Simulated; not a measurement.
# Si2 (triplet): from Hartree-Fock to the top rungs at distance Si1–Si2 = 2.735 Å, 6-31G, part 2 of 2

Gaussian basis; 6-31G, core rule «outside noble gas», up to 10 orbitals frozen. The steps go on from the part before.

## Step 11: CCSDTQ on UHF

Contents of in.yaml:

```yaml
crystal:
  periodic: [false, false, false]
  atoms:
    - {symbol: Si, position_ang: [0.000000, 0.000000, 0.000000]}
    - {symbol: Si, position_ang: [0.000000, 0.000000, 2.735000]}
basis:
  gaussian: {orbitals: 6-31G}
magnetization: {spin_polarized: true, initial_magnetization: 2}
correlation: {method: ccsdtq, electrons: outside_noble_gas}
```

The run is started by

```sh
$ dft run in.yaml --threads 1 --pin off --events-out ev --progress --plain --max-ram 2393MiB
```

Log, cut to the lines that bear on the results:

```text
Functional definition: HF
  name "HF"
  cite "Fock, Z. Phys. 61, 126 (1930) doi:10.1007/BF01340294"
  parent pbe
[...]
497 factors; integrals over basis functions are off by at most 6.4e-8 eV
[...]
mean field -15719.26828524 eV, -577.6724545797 hartree, gradient 2.0e-6 eV, S^2 2.878309; 48 other end points of the search recorded, 0 dependent functions left out
determinant -15719.26828524 eV, -577.6724545797 hartree, with singles and doubles -15721.39849016 eV, -577.7507381668 hartree
determinant -15719.11038969 eV, -577.6666520252 hartree, with singles and doubles -15721.65655867 eV, -577.7602220097 hartree
determinant -15719.10352171 eV, -577.6663996320 hartree, with singles and doubles -15721.68243797 eV, -577.7611730562 hartree
determinant -15718.90785003 eV, -577.6592088300 hartree, with singles and doubles -15721.64954555 eV, -577.7599642820 hartree
[...]
determinant -15719.10352171 eV, -577.6663996320 hartree, with singles and doubles -15721.68707275 eV, -577.7613433814 hartree
determinant -15718.90785003 eV, -577.6592088300 hartree, with singles and doubles -15721.67624207 eV, -577.7609453610 hartree
determinant -15718.84288642 eV, -577.6568214616 hartree, with singles and doubles -15721.67108110 eV, -577.7607556991 hartree
[...]
10 core orbitals not correlated: weight in the atoms' cores, before any rotation towards them, 1.000 or more for the frozen orbitals, at most 0.000 for the correlated occupied ones
reference -15718.84288642 eV, -577.6568214616 hartree; 5, 3 occupied and 11, 13 virtual orbitals, 497 factors
second order -2.37176602 eV of doubles, -0.00000000 eV of singles
cycle   1  -2.63607401 eV  change   -3.4e-1 eV  update   8.7e-2
[...]
cycle  18  -3.02508761 eV  change   -1.5e-7 eV  update   5.1e-7
WARN: these amplitudes may be one of several solutions (largest doubles amplitude 0.20, level shift 0.37 eV)
Total energy: -15721.86797403 eV, -577.7679913808 hartree
```

It took 27 s on 1 thread of Arm Neoverse V1, shared host.

From the report: ⟨S²⟩ of the determinant 2.004 (pure triplet: 2.00); correlation -3.0251 eV; T1 0.017; largest double amplitude 0.20. The report flags that the cluster equations may have other roots.

## Step 12: CASSCF and MRCISD+Q, 4 electrons in 4 orbitals

Contents of in.yaml:

```yaml
crystal:
  periodic: [false, false, false]
  atoms:
    - {symbol: Si, position_ang: [0.000000, 0.000000, 0.000000]}
    - {symbol: Si, position_ang: [0.000000, 0.000000, 2.735000]}
basis:
  gaussian: {orbitals: 6-31G}
magnetization: {spin_polarized: false, initial_magnetization: 2}
correlation: {method: fic_mrcisd_q, electrons: outside_noble_gas, active_space: {window: {electrons: 4, orbitals: 4}}}
```

The command is unchanged.

Log:

```text
Functional definition: HF
  name "HF"
  cite "Fock, Z. Phys. 61, 126 (1930) doi:10.1007/BF01340294"
  parent pbe
  exchange = exact_x
  correlation = 0
280 factors; integrals over basis functions are off by at most 2.1e-4 eV
mean field evaluation 1: about -15718.7299 eV, gradient 3.1e0 eV
mean field evaluation 2: about -15718.7316 eV, gradient 3.1e0 eV
mean field evaluation 4: about -15718.8192 eV, gradient 1.5e-1 eV
mean field evaluation 8: about -15718.8192 eV, gradient 9.2e-3 eV
mean field evaluation 16: about -15718.9210 eV, gradient 6.3e-1 eV
mean field evaluation 32: about -15718.7299 eV, gradient 3.1e0 eV
mean field evaluation 64: about -15718.2992 eV, gradient 4.7e-3 eV
mean field evaluation 96: about -15718.3418 eV, gradient 3.7e-1 eV
mean field evaluation 128: about -15718.7299 eV, gradient 3.1e0 eV
mean field -15719.08412329 eV, -577.6656867531 hartree, gradient 1.6e-6 eV, S^2 2.000000; 19 other end points of the search recorded, 0 dependent functions left out
reference -15718.81924414 eV, -577.6559526239 hartree; 15, 13 occupied and 11, 13 virtual orbitals, 280 factors
state -15719.59817430 eV, -577.6845777791 hartree
contracted CI cycle   1: correlation 0.00000000 eV, 0.0000000000 hartree, residual 6.54e0 eV
contracted CI cycle   2: correlation -1.64132479 eV, -0.0603175734 hartree, residual 1.63e0 eV
contracted CI cycle   3: correlation -1.78544732 eV, -0.0656139788 hartree, residual 7.32e-1 eV
contracted CI cycle   4: correlation -1.83267199 eV, -0.0673494532 hartree, residual 6.31e-1 eV
contracted CI cycle   5: correlation -1.86478095 eV, -0.0685294359 hartree, residual 4.24e-1 eV
contracted CI cycle   6: correlation -1.87484077 eV, -0.0688991274 hartree, residual 2.28e-1 eV
contracted CI cycle   7: correlation -1.87796515 eV, -0.0690139462 hartree, residual 1.22e-1 eV
contracted CI cycle   8: correlation -1.87869980 eV, -0.0690409440 hartree, residual 4.73e-2 eV
contracted CI cycle   9: correlation -1.87878886 eV, -0.0690442170 hartree, residual 1.52e-2 eV
contracted CI cycle  10: correlation -1.87879829 eV, -0.0690445635 hartree, residual 5.50e-3 eV
contracted CI cycle  11: correlation -1.87879975 eV, -0.0690446171 hartree, residual 2.37e-3 eV
contracted CI cycle  12: correlation -1.87880005 eV, -0.0690446285 hartree, residual 1.09e-3 eV
contracted CI cycle  13: correlation -1.87880011 eV, -0.0690446306 hartree, residual 4.06e-4 eV
contracted CI cycle  14: correlation -1.87880012 eV, -0.0690446309 hartree, residual 1.84e-4 eV
contracted CI cycle  15: correlation -1.87880012 eV, -0.0690446310 hartree, residual 1.23e-4 eV
contracted CI cycle  16: correlation -1.87880012 eV, -0.0690446310 hartree, residual 7.48e-5 eV
contracted CI cycle  17: correlation -1.87880012 eV, -0.0690446310 hartree, residual 3.06e-5 eV
state -15719.59817430 eV, -577.6845777791 hartree; corrected -15721.85553795 eV, -577.7675343630 hartree
state -15719.41805546 eV, -577.6779585340 hartree
contracted CI cycle   1: correlation 0.00000000 eV, 0.0000000000 hartree, residual 6.83e0 eV
contracted CI cycle   2: correlation -1.73947336 eV, -0.0639244668 hartree, residual 1.66e0 eV
contracted CI cycle   3: correlation -1.88347621 eV, -0.0692164740 hartree, residual 6.72e-1 eV
contracted CI cycle   4: correlation -1.91177197 eV, -0.0702563241 hartree, residual 3.66e-1 eV
contracted CI cycle   5: correlation -1.92161495 eV, -0.0706180468 hartree, residual 2.17e-1 eV
contracted CI cycle   6: correlation -1.92438007 eV, -0.0707196633 hartree, residual 1.07e-1 eV
contracted CI cycle   7: correlation -1.92490173 eV, -0.0707388340 hartree, residual 4.72e-2 eV
contracted CI cycle   8: correlation -1.92500575 eV, -0.0707426563 hartree, residual 1.88e-2 eV
contracted CI cycle   9: correlation -1.92502173 eV, -0.0707432438 hartree, residual 7.68e-3 eV
contracted CI cycle  10: correlation -1.92502500 eV, -0.0707433639 hartree, residual 3.98e-3 eV
contracted CI cycle  11: correlation -1.92502594 eV, -0.0707433985 hartree, residual 2.03e-3 eV
contracted CI cycle  12: correlation -1.92502615 eV, -0.0707434062 hartree, residual 8.85e-4 eV
state -15719.41805546 eV, -577.6779585340 hartree; corrected -15721.60031515 eV, -577.7581550982 hartree
state -15719.59817430 eV, -577.6845777791 hartree; corrected -15721.85553795 eV, -577.7675343630 hartree
Total energy: -15721.85553795 eV, -577.7675343630 hartree
```

It took 2.7 s on 1 thread of Arm Neoverse V1, shared host.

From the report: 20 determinants; active occupations 1.91, 1.00, 1.00, 0.09.

## Step 13: CASSCF and NEVPT2, 4 electrons in 4 orbitals

in.yaml, as its differences from that of step 12:

```diff
@@ -8,2 +8,2 @@
 magnetization: {spin_polarized: false, initial_magnetization: 2}
-correlation: {method: fic_mrcisd_q, electrons: outside_noble_gas, active_space: {window: {electrons: 4, orbitals: 4}}}
+correlation: {method: sc_nevpt2, electrons: outside_noble_gas, active_space: {window: {electrons: 4, orbitals: 4}}}
```

The command is unchanged.

Log, cut to the lines that bear on the results:

```text
Functional definition: HF
  name "HF"
  cite "Fock, Z. Phys. 61, 126 (1930) doi:10.1007/BF01340294"
  parent pbe
[...]
280 factors; integrals over basis functions are off by at most 2.1e-4 eV
[...]
mean field -15719.08412329 eV, -577.6656867531 hartree, gradient 1.6e-6 eV, S^2 2.000000; 19 other end points of the search recorded, 0 dependent functions left out
reference -15718.81924414 eV, -577.6559526239 hartree; 15, 13 occupied and 11, 13 virtual orbitals, 280 factors
state -15719.59817430 eV, -577.6845777791 hartree
state -15719.59817430 eV, -577.6845777791 hartree; corrected -15720.82392601 eV, -577.7296233237 hartree
state -15719.41805546 eV, -577.6779585340 hartree
state -15719.41805546 eV, -577.6779585340 hartree; corrected -15720.81052372 eV, -577.7291307987 hartree
state -15719.59817430 eV, -577.6845777791 hartree; corrected -15720.82392601 eV, -577.7296233237 hartree
Total energy: -15720.82392601 eV, -577.7296233237 hartree
```

It took 2 s on 1 thread of Arm Neoverse V1, shared host.

From the report: 20 determinants; active occupations 1.91, 1.00, 1.00, 0.09.

## Step 14: CASSCF and MRCISD+Q, 8 electrons in 8 orbitals

Contents of in.yaml:

```yaml
crystal:
  periodic: [false, false, false]
  atoms:
    - {symbol: Si, position_ang: [0.000000, 0.000000, 0.000000]}
    - {symbol: Si, position_ang: [0.000000, 0.000000, 2.735000]}
basis:
  gaussian: {orbitals: 6-31G}
magnetization: {spin_polarized: false, initial_magnetization: 2}
correlation: {method: fic_mrcisd_q, electrons: outside_noble_gas, active_space: {window: {electrons: 8, orbitals: 8}, shells: [{species: Si, l: s, shell: 3}, {species: Si, l: p, shell: 3}]}}
```

Same command.

Log, cut to the lines that bear on the results:

```text
Functional definition: HF
  name "HF"
  cite "Fock, Z. Phys. 61, 126 (1930) doi:10.1007/BF01340294"
  parent pbe
[...]
497 factors; integrals over basis functions are off by at most 6.4e-8 eV
[...]
mean field -15719.08419978 eV, -577.6656895640 hartree, gradient 1.7e-6 eV, S^2 2.000000; 19 other end points of the search recorded, 0 dependent functions left out
reference -15719.08419978 eV, -577.6656895640 hartree; 15, 13 occupied and 11, 13 virtual orbitals, 497 factors
state -15721.05238064 eV, -577.7380188766 hartree
contracted CI cycle   1: correlation 0.00000000 eV, 0.0000000000 hartree, residual 4.88e0 eV
contracted CI cycle   2: correlation -0.76079926 eV, -0.0279588571 hartree, residual 1.09e0 eV
contracted CI cycle   3: correlation -0.79640839 eV, -0.0292674685 hartree, residual 2.35e-1 eV
contracted CI cycle   4: correlation -0.79810963 eV, -0.0293299880 hartree, residual 6.03e-2 eV
contracted CI cycle   5: correlation -0.79821273 eV, -0.0293337768 hartree, residual 1.50e-2 eV
contracted CI cycle   6: correlation -0.79821960 eV, -0.0293340291 hartree, residual 3.82e-3 eV
contracted CI cycle   7: correlation -0.79822005 eV, -0.0293340457 hartree, residual 9.66e-4 eV
state -15721.05238064 eV, -577.7380188766 hartree; corrected -15721.87365538 eV, -577.7682001663 hartree
Total energy: -15721.87365538 eV, -577.7682001663 hartree
Checks for a lower state left out: starts, orbital_swaps
```

Wall time 3.3 s (1 thread of Arm Neoverse V1, shared host).

From the report: 592 determinants; active occupations 1.97, 1.95, 1.90, 0.95, 0.95, 0.10, 0.09, 0.09.

## Step 15: CASSCF and NEVPT2, 8 electrons in 8 orbitals

Contents of in.yaml:

```yaml
crystal:
  periodic: [false, false, false]
  atoms:
    - {symbol: Si, position_ang: [0.000000, 0.000000, 0.000000]}
    - {symbol: Si, position_ang: [0.000000, 0.000000, 2.735000]}
basis:
  gaussian: {orbitals: 6-31G}
magnetization: {spin_polarized: false, initial_magnetization: 2}
correlation: {method: sc_nevpt2, electrons: outside_noble_gas, active_space: {window: {electrons: 8, orbitals: 8}, shells: [{species: Si, l: s, shell: 3}, {species: Si, l: p, shell: 3}]}}
```

Launched as before.

Log, cut to the lines that bear on the results:

```text
Functional definition: HF
  name "HF"
  cite "Fock, Z. Phys. 61, 126 (1930) doi:10.1007/BF01340294"
  parent pbe
[...]
497 factors; integrals over basis functions are off by at most 6.4e-8 eV
[...]
mean field -15719.08419978 eV, -577.6656895640 hartree, gradient 1.7e-6 eV, S^2 2.000000; 19 other end points of the search recorded, 0 dependent functions left out
reference -15719.08419978 eV, -577.6656895640 hartree; 15, 13 occupied and 11, 13 virtual orbitals, 497 factors
state -15721.05238064 eV, -577.7380188766 hartree
state -15721.05238064 eV, -577.7380188766 hartree; corrected -15721.62327397 eV, -577.7589988194 hartree
Total energy: -15721.62327397 eV, -577.7589988194 hartree
Checks for a lower state left out: starts, orbital_swaps
```

Run time: 2.6 s. Hardware: 1 thread of Arm Neoverse V1, shared host.

From the report: 592 determinants; active occupations 1.97, 1.95, 1.90, 0.95, 0.95, 0.10, 0.09, 0.09.

## Step 16: Full CI

Contents of in.yaml:

```yaml
crystal:
  periodic: [false, false, false]
  atoms:
    - {symbol: Si, position_ang: [0.000000, 0.000000, 0.000000]}
    - {symbol: Si, position_ang: [0.000000, 0.000000, 2.735000]}
basis:
  gaussian: {orbitals: 6-31G}
magnetization: {spin_polarized: false, initial_magnetization: 2}
correlation: {method: fci, electrons: outside_noble_gas}
```

Same command.

Log, cut to the lines that bear on the results:

```text
Functional definition: HF
  name "HF"
  cite "Fock, Z. Phys. 61, 126 (1930) doi:10.1007/BF01340294"
  parent pbe
[...]
497 factors; integrals over basis functions are off by at most 6.4e-8 eV
[...]
mean field -15719.08419978 eV, -577.6656895640 hartree, gradient 1.7e-6 eV, S^2 2.000000; 19 other end points of the search recorded, 0 dependent functions left out
[...]
determinant -15718.81935114 eV, -577.6559565559 hartree, with singles and doubles -15721.67085241 eV, -577.7607472949 hartree
determinant -15718.43715419 eV, -577.6419110769 hartree, with singles and doubles -15720.50006553 eV, -577.7177216707 hartree
determinant -15718.03722789 eV, -577.6272140567 hartree, with singles and doubles -15721.44216970 eV, -577.7523433603 hartree
determinant -15718.81935114 eV, -577.6559565559 hartree, with singles and doubles -15721.67085361 eV, -577.7607473390 hartree
determinant -15718.03722789 eV, -577.6272140567 hartree, with singles and doubles -15721.44378449 eV, -577.7524027028 hartree
unrestricted determinant -15719.26828523 eV, -577.6724545795 hartree, S^2 2.8783
10 core orbitals not correlated: weight in the atoms' cores, before any rotation towards them, 1.000 or more for the frozen orbitals, at most 0.000 for the correlated occupied ones
reference -15718.81935114 eV, -577.6559565559 hartree; 5, 3 occupied and 11, 13 virtual orbitals, 497 factors
state -15721.87283286 eV, -577.7681699395 hartree
Total energy: -15721.87283286 eV, -577.7681699395 hartree
```

It took 9.5 s on 1 thread of Arm Neoverse V1, shared host.

From the report: 413,824 determinants, symmetry B1g.

## Step 17: Natural occupations

Natural occupations of the FCI state about the gap (report; correlated orbitals 1 to 10): 1.960, 1.937, 1.893, 0.942, 0.942, 0.097, 0.093, 0.093, 0.011, 0.006. The count of effectively unpaired electrons, Σ n²(2 − n)², is 2.15; a single determinant of this spin has 2.

## Step 18: All levels against the top one

The yardstick is full CI for this spin, exact in this basis with these frozen cores. Rows without a time are mean-field rows or come out of runs for another level: lower rungs of the coupled-cluster runs, CASSCF and MRCISD of the multireference runs, or the Hartree-Fock search. The times of RCCSD(T), UCCSD(T) include forces.

Differences are taken before rounding.

```csv
method,energy from the lowest ROHF (meV),from FCI (meV),time
RMP2,-2132.1,+656.6,
UMP2,-2130.4,+658.3,
CISD,-2351.6,+437.1,1.1 s
RCCSD,-2586.6,+202.1,
UCCSD,-2586.9,+201.8,
RCCSD(T),-2709.3,+79.4,5.5 s
UCCSD(T),-2709.1,+79.6,6 s
BCCD(T),-2705.7,+83.0,4.9 s
RCCSDT,-2740.6,+48.1,
UCCSDT,-2740.6,+48.1,
CISDTQ,-2769.7,+19.1,3.9 s
RCCSDT(Q),-2773.2,+15.5,8.5 s
UCCSDT(Q),-2773.1,+15.6,9.5 s
RCCSDTQ,-2783.8,+4.9,25 s
UCCSDTQ,-2783.9,+4.9,27 s
CASSCF pair,-514.1,+2274.7,
NEVPT2 pair,-1739.8,+1048.9,2 s
MRCISD pair,-2392.9,+395.9,
MRCISD+Q pair,-2771.4,+17.3,2.7 s
CASSCF valence,-1968.3,+820.5,
NEVPT2 valence,-2539.2,+249.6,2.6 s
MRCISD valence,-2766.5,+22.2,
MRCISD+Q valence,-2789.5,-0.8,3.3 s
FCI,-2788.7,0,9.5 s
```

Among the levels timed on like hardware and quicker than the yardstick, those that no quicker one beats, quickest first: CISD (1.1 s, +437.1 meV); NEVPT2 valence (2.6 s, +249.6 meV); MRCISD+Q pair (2.7 s, +17.3 meV); MRCISD+Q valence (3.3 s, -0.8 meV).

Left out of the table: ROHF, UHF (another determinant or state than the rows shown).

The program flags RCCSD(T), UCCSD(T), BCCD(T), RCCSDT(Q), UCCSDT(Q), RCCSDTQ, UCCSDTQ as in doubt (see the logs), so those rows may rest on another solution.

## Step 19: Results

The summary covers parts 1 to 2.

| quantity | value |
| --- | --- |
| FCI from the ROHF energy | -2.7887 eV |
| RMP2 from FCI | +656.6 meV |
| UMP2 from FCI | +658.3 meV |
| RCCSD from FCI | +202.1 meV |
| RCCSD(T) from FCI | +79.4 meV |
| UCCSD(T) from FCI | +79.6 meV |
| RCCSDT(Q) from FCI | +15.5 meV |
| UCCSDT(Q) from FCI | +15.6 meV |
| NEVPT2 pair from FCI | +1048.9 meV |
| MRCISD+Q pair from FCI | +17.3 meV |
| NEVPT2 valence from FCI | +249.6 meV |
| levels within 1 kcal/mol (43 meV) | CISDTQ, RCCSDT(Q), UCCSDT(Q), RCCSDTQ, UCCSDTQ, MRCISD+Q pair, MRCISD valence, MRCISD+Q valence |
| T1 diagnostic | 0.018 |
| effectively unpaired electrons | 2.15 |

In words: RCCSD(T) lands +79.4 meV from the yardstick (2.8 % of the correlation energy). One determinant dominates. Of the multireference levels listed MRCISD+Q valence comes nearest in total energy (-0.8 meV), which doesn't show that its space is the better one. Coupled cluster took another determinant than the lowest Hartree-Fock one. These misses are within one basis, not against nature; the frozen cores of restricted and unrestricted runs differ, which can shift their rows.

Levels on UHF freeze UHF's core orbitals, full CI those of ROHF, so the U rows can settle a little off it for that reason alone.

With open shells the CI space here admits some higher excitations, so it is larger than plain CISD.

For cost: MRCISD+Q valence gets within 0.8 meV in 3.3 s, where FCI took 9.5 s; the quickest level in the cost chart, CISD, takes 1.1 s and misses by 437.1 meV.
